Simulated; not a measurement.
**Question.** W (bcc (W type), space group No. 229) is relaxed with PBEsol (plane waves, PAW). What lattice parameters of the conventional cell result?

**Answer.** a = 3.155 Å.

Measured, for comparison: a (Å) 3.160 [static lattice; 0 K; as given in Daniel Mejia-Rodriguez, S. B. Trickey, Physical review. B. (2018), arXiv:1807.09216] against 3.155. The calculation is for a static lattice.

Space group Im-3m (bcc (W type)). The PBEsol relaxation kept the symmetry of its start. No spin polarisation was allowed. Scalar-relativistic: spin–orbit coupling is off unless named, which matters more the heavier the elements.

Potentials: the earlier of the program's two PAW sets. The files were generated under PBE; for other functionals the program regenerates the frozen cores, and for LDA and PBEsol the local potential too.
